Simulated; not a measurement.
# MgBH (singlet): correlated methods under varied settings at scale of all distances = 2.405

What do other methods and options give for MgBH (singlet) at this geometry, and how long do they take?

Computed with an electronic-structure code, Gaussian basis. Level: the settings change from run to run.

19 further runs of the same task are left out: 4 for a known fault of the program, 12 that didn't finish, 3 set aside as unsound or not needed. Runs told in other sessions of the task aren't counted.

## 1. What is computed

The geometry derives from a PBE0/def2-TZVP stationary point (not a proven minimum). All distances are scaled together.

3 atoms, charge 0, spin multiplicity 1.

Atoms are counted from 1 here; the program's logs count them from 0.

No contacts short enough for the rule that draws bonds.

## 2. CISD/6-31G*

Contents of in.yaml:

```yaml
crystal:
  periodic: [false, false, false]
  atoms:
    - {symbol: B, position_ang: [0.000000, -0.456627, 3.825989]}
    - {symbol: Mg, position_ang: [0.000000, 0.108634, -1.907683]}
    - {symbol: H, position_ang: [0.000000, 2.278158, 4.964047]}
basis:
  gaussian: {orbitals: "6-31G*"}
correlation: {active_space: {ras: {orbitals: [3, 0, 27], electrons: 6, max_holes: 2, max_particles: 2}, fixed_orbitals: true}}
```

Command:

```bash
dft run in.yaml --threads 1 --pin off --events-out ev --progress --plain --max-ram 2393MiB
```

What it wrote:

```text
Functional definition: HF
  name "HF"
  cite "Fock, Z. Phys. 61, 126 (1930) doi:10.1007/BF01340294"
  parent pbe
  exchange = exact_x
  correlation = 0
311 factors; integrals over basis functions are off by at most 6.9e-4 eV
mean field evaluation 1: about -6107.2972 eV, gradient 1.3e1 eV
mean field evaluation 2: about -6107.2975 eV, gradient 1.3e1 eV
mean field evaluation 4: about -6109.7998 eV, gradient 1.3e0 eV
mean field evaluation 8: about -6109.8125 eV, gradient 3.0e-5 eV
mean field -6109.81253513 eV, -224.5314692864 hartree, gradient 6.9e-6 eV, S^2 0.000000; 0 other end points of the search recorded, 0 dependent functions left out
reference -6109.81253513 eV, -224.5314692864 hartree; 9, 9 occupied and 27, 27 virtual orbitals, 311 factors
state -6113.95314568 eV, -224.6836339175 hartree
Total energy: -6113.95314568 eV, -224.6836339175 hartree
```

It took 0.42 s on 1 thread of Intel Xeon at 2.60GHz, shared host.

From the report: 5,134 determinants.

## 3. CCSDT(Q)/B on UHF/cc-pVDZ

Contents of in.yaml:

```yaml
crystal:
  periodic: [false, false, false]
  atoms:
    - {symbol: B, position_ang: [0.000000, -0.456627, 3.825989]}
    - {symbol: Mg, position_ang: [0.000000, 0.108634, -1.907683]}
    - {symbol: H, position_ang: [0.000000, 2.278158, 4.964047]}
basis:
  gaussian: {orbitals: cc-pVDZ, fitting: {mean_field: def2-universal-jkfit}}
magnetization: {spin_polarized: true, initial_magnetization: 0}
correlation: {method: ccsdt_q_b, electrons: outside_noble_gas, diis_vectors: 4}
accuracy: high
```

The command is unchanged.

What it wrote (excerpt; [...] marks lines left out):

```text
Functional definition: HF
  name "HF"
  cite "Fock, Z. Phys. 61, 126 (1930) doi:10.1007/BF01340294"
  parent pbe
[...]
205 factors; integrals over basis functions are off by at most 6.7e-1 eV
[...]
mean field -6112.73643261 eV, -224.6389205368 hartree, gradient 2.1e-8 eV, S^2 0.957232; 41 other end points of the search recorded, 0 dependent functions left out
determinant -6112.73643261 eV, -224.6389205368 hartree, with singles and doubles -6115.28268896 eV, -224.7324937317 hartree
determinant -6112.67641315 eV, -224.6367148623 hartree, with singles and doubles -6115.18060816 eV, -224.7287423316 hartree
determinant -6112.67611027 eV, -224.6367037316 hartree, with singles and doubles -6115.18122847 eV, -224.7287651276 hartree
determinant -6110.88107102 eV, -224.5707372562 hartree, with singles and doubles -6112.56644823 eV, -224.6326737259 hartree
[...]
determinant -6112.67611027 eV, -224.6367037316 hartree, with singles and doubles -6115.18211252 eV, -224.7287976159 hartree
determinant -6110.53020779 eV, -224.5578432700 hartree, with singles and doubles -6115.29512385 eV, -224.7329507056 hartree
determinant -6110.53020779 eV, -224.5578432700 hartree, with singles and doubles -6115.27479110 eV, -224.7322034909 hartree
6 core orbitals not correlated: weight in the atoms' cores, before any rotation towards them, 1.000 or more for the frozen orbitals, at most 0.000 for the correlated occupied ones
reference -6112.73643261 eV, -224.6389205368 hartree; 3, 3 occupied and 28, 28 virtual orbitals, 205 factors
second order -1.60396728 eV of doubles, -0.00000000 eV of singles
cycle   1  -2.14068102 eV  change   -5.4e-1 eV  update   9.0e-2
[...]
cycle 232  -2.74649847 eV  change  -5.0e-10 eV  update  3.3e-10
perturbative correction -0.01101037 eV, -0.0004046236 hartree
WARN: these amplitudes may be one of several solutions (largest doubles amplitude 0.65, level shift 0.00 eV)
Total energy: -6115.49394145 eV, -224.7402571175 hartree
```

Wall time 22 s (1 thread of Intel Xeon at 2.60GHz, shared host).

From the report: ⟨S²⟩ of the determinant 0.957 (pure singlet: 0.00); correlation -2.7575 eV; T1 0.093; largest double amplitude 0.65. The determinant of CCSDT(Q)/B (⟨S²⟩ 0.96) is far from a pure spin state, so its energy mixes those of several spin states; high orders of coupled cluster remove much of that, low ones don't. The report flags that the cluster equations may have other roots.

## 4. BCCD/cc-pVDZ

Contents of in.yaml:

```yaml
crystal:
  periodic: [false, false, false]
  atoms:
    - {symbol: B, position_ang: [0.000000, -0.456627, 3.825989]}
    - {symbol: Mg, position_ang: [0.000000, 0.108634, -1.907683]}
    - {symbol: H, position_ang: [0.000000, 2.278158, 4.964047]}
basis:
  gaussian: {orbitals: cc-pVDZ}
magnetization: {spin_polarized: false}
hamiltonian: {xc: {name: r2SCAN}}
correlation: {method: bccd, electrons: valence, diis_vectors: 12}
accuracy: high
output: {forces: true}
```

Same command.

What it wrote (excerpt; [...] marks lines left out):

```text
Functional definition: r2SCAN
  name "r2SCAN"
  cite "Furness, Kaplan, Ning, Perdew & Sun, J. Phys. Chem. Lett. 11, 8208 (2020) doi:10.1021/acs.jpclett.0c02405"
  cite "Furness, Kaplan, Ning, Perdew & Sun, J. Phys. Chem. Lett. 11, 9248 (2020) doi:10.1021/acs.jpclett.0c03077"
  parent r2scan
[...]
664 factors; integrals over basis functions are off by at most 3.3e-9 eV
[...]
mean field -6126.75209316 eV, -225.1539865620 hartree, gradient 3.4e-8 eV, S^2 0.000000; 5 other end points of the search recorded, 0 dependent functions left out; unrestricted orbitals would lower it
unrestricted determinant -6112.73655817 eV, -224.6389251510 hartree, S^2 0.9572
2 core orbitals not correlated: weight in the atoms' cores, before any rotation towards them, 1.000 or more for the frozen orbitals, at most 0.000 for the correlated occupied ones
reference -6110.17187287 eV, -224.5446747047 hartree; 7, 7 occupied and 28, 28 virtual orbitals, 664 factors
second order -3.40156132 eV of doubles, -0.28387453 eV of singles
cycle   1  -3.69092506 eV  change   -9.1e-1 eV  update   1.4e-1
[...]
cycle  39  -5.17332040 eV  change  -9.0e-11 eV  update  1.7e-10
WARN: these amplitudes may be one of several solutions (largest doubles amplitude 0.54, level shift 4.15 eV)
[...]
Total energy: -6115.34519327 eV, -224.7347907228 hartree
Atom 0 at     0.000000    -0.456627     3.825989 Å, force     0.000000     0.667847     0.274796 eV/Å
Atom 1 at     0.000000     0.108634    -1.907683 Å, force    -0.000000    -0.000196     0.003315 eV/Å
Atom 2 at     0.000000     2.278158     4.964047 Å, force    -0.000000    -0.667651    -0.278112 eV/Å
Dipole moment:     0.000000    -0.138653    -0.070208 e Å
```

It took 15 s on 1 thread of Intel Xeon at 2.60GHz, shared host.

From the report: correlation -5.1733 eV; largest double amplitude 0.54. The report flags that the cluster equations may have other roots.

## 5. BCCD on UHF/def2-SVP

Contents of in.yaml:

```yaml
crystal:
  periodic: [false, false, false]
  atoms:
    - {symbol: B, position_ang: [0.000000, -0.456627, 3.825989]}
    - {symbol: Mg, position_ang: [0.000000, 0.108634, -1.907683]}
    - {symbol: H, position_ang: [0.000000, 2.278158, 4.964047]}
basis:
  gaussian: {orbitals: def2-SVP}
magnetization: {spin_polarized: true, initial_magnetization: 0}
correlation: {method: bccd, electrons: outside_noble_gas}
output: {forces: true}
```

Same command.

What it wrote (excerpt; [...] marks lines left out):

```text
Functional definition: HF
  name "HF"
  cite "Fock, Z. Phys. 61, 126 (1930) doi:10.1007/BF01340294"
  parent pbe
[...]
341 factors; integrals over basis functions are off by at most 2.5e-4 eV
[...]
mean field -6109.93291789 eV, -224.5358932710 hartree, gradient 2.0e-6 eV, S^2 0.957324; 35 other end points of the search recorded, 0 dependent functions left out
determinant -6109.93291789 eV, -224.5358932710 hartree, with singles and doubles -6112.40217242 eV, -224.6266367013 hartree
determinant -6109.87509715 eV, -224.5337683983 hartree, with singles and doubles -6112.30223738 eV, -224.6229641563 hartree
determinant -6109.87474589 eV, -224.5337554895 hartree, with singles and doubles -6112.30321584 eV, -224.6230001141 hartree
determinant -6108.13821013 eV, -224.4699389777 hartree, with singles and doubles -6109.79338671 eV, -224.5307655951 hartree
[...]
6 core orbitals not correlated: weight in the atoms' cores, before any rotation towards them, 1.000 or more for the frozen orbitals, at most 0.000 for the correlated occupied ones
reference -6109.93291789 eV, -224.5358932710 hartree; 3, 3 occupied and 28, 28 virtual orbitals, 341 factors
second order -1.55188961 eV of doubles, -0.00000000 eV of singles
cycle   1  -2.51950707 eV  change   -1.2e-2 eV  update   2.0e-2
[...]
cycle  18  -2.50985408 eV  change   -3.0e-8 eV  update   2.3e-8
WARN: the results are in doubt because among natural orbitals the method converges to other amplitudes
[...]
Total energy: -6112.44277197 eV, -224.6281287072 hartree
Atom 0 at     0.000000    -0.456627     3.825989 Å, force    -0.000000     0.392648     0.158231 eV/Å
Atom 1 at     0.000000     0.108634    -1.907683 Å, force    -0.000000    -0.000537     0.004811 eV/Å
Atom 2 at     0.000000     2.278158     4.964047 Å, force     0.000000    -0.392111    -0.163043 eV/Å
Dipole moment:    -0.000000    -0.099737    -0.053617 e Å
In doubt: among natural orbitals the method converges to other amplitudes
```

Wall time 9.5 s (1 thread of Intel Xeon at 2.60GHz, shared host).

From the report: ⟨S²⟩ of the determinant 0.957 (pure singlet: 0.00); correlation -2.5099 eV; largest double amplitude 0.18. The determinant of BCCD (⟨S²⟩ 0.96) is far from a pure spin state, so its energy mixes those of several spin states; that is harmless only where they are near-degenerate. Mind the lines of doubt at the end of the log.

## 6. NEVPT2(2,8)/cc-pVDZ

Contents of in.yaml:

```yaml
crystal:
  periodic: [false, false, false]
  atoms:
    - {symbol: B, position_ang: [0.000000, -0.456627, 3.825989]}
    - {symbol: Mg, position_ang: [0.000000, 0.108634, -1.907683]}
    - {symbol: H, position_ang: [0.000000, 2.278158, 4.964047]}
basis:
  gaussian: {orbitals: cc-pVDZ}
correlation: {method: sc_nevpt2, electrons: valence, active_space: {window: {electrons: 2, orbitals: 8}}}
scf: {lower_state_search: light}
```

Same command.

What it wrote (excerpt; [...] marks lines left out):

```text
Functional definition: HF
  name "HF"
  cite "Fock, Z. Phys. 61, 126 (1930) doi:10.1007/BF01340294"
  parent pbe
[...]
341 factors; integrals over basis functions are off by at most 3.7e-4 eV
[...]
mean field -6110.52938151 eV, -224.5578129050 hartree, gradient 1.5e-6 eV, S^2 0.000000; 5 other end points of the search recorded, 0 dependent functions left out; unrestricted orbitals would lower it
reference -6110.52938151 eV, -224.5578129050 hartree; 9, 9 occupied and 28, 28 virtual orbitals, 341 factors
state -6112.86054924 eV, -224.6434817388 hartree
state -6112.86054924 eV, -224.6434817388 hartree; corrected -6114.44532198 eV, -224.7017210629 hartree
state -6111.41395708 eV, -224.5903204574 hartree
state -6111.41395708 eV, -224.5903204574 hartree; corrected -6113.73494653 eV, -224.6756152467 hartree
state -6112.86054924 eV, -224.6434817388 hartree; corrected -6114.44532198 eV, -224.7017210629 hartree
WARN: 2 active orbitals are nearly empty or full. The corrections depend on them more than the energy does, and are more stable in an active space without them
Total energy: -6114.44532198 eV, -224.7017210629 hartree
```

Wall time 7.5 s (1 thread of Intel Xeon at 2.60GHz, shared host).

From the report: 40 determinants; active occupations 1.47, 0.53, 0.00, 0.00, 0.00, 0.00, 0.00, 0.00. The report marks this result as in doubt.

## 7. The runs in one table

Where basis and cores are those of an earlier FCI/cc-pVDZ run (-6115.4872 eV), and the records show the same count of frozen orbitals and kind of state, the miss against it is given; a blank cell means that this couldn't be shown. † marks a result that the program doubts.

```csv
level,correlated,functions,energy (eV),from FCI (meV),time
CISD/6-31G*,outside noble gas,36,-6113.9531,,0.42 s
CCSDT(Q)/B on UHF/cc-pVDZ †,outside noble gas,37,-6115.4939,-6.8,22 s
BCCD/cc-pVDZ (on r2SCAN orbitals) †,valence,37,-6115.3452,,15 s
BCCD on UHF/def2-SVP †,outside noble gas,37,-6112.4428,,9.5 s
"NEVPT2(2,8)/cc-pVDZ †",valence,37,-6114.4453,,7.5 s
```

## 8. Outcome

```
quantity                              value
    runs                                  5
quickest                CISD/6-31G*, 0.42 s
 slowest  CCSDT(Q)/B on UHF/cc-pVDZ †, 22 s
```

In words: Total energies in different bases, with other cores or another treatment of relativity can't be set against each other. CCSDT(Q)/B on UHF/cc-pVDZ † took 52 times as long as CISD/6-31G*; the jobs differ in more than the method.
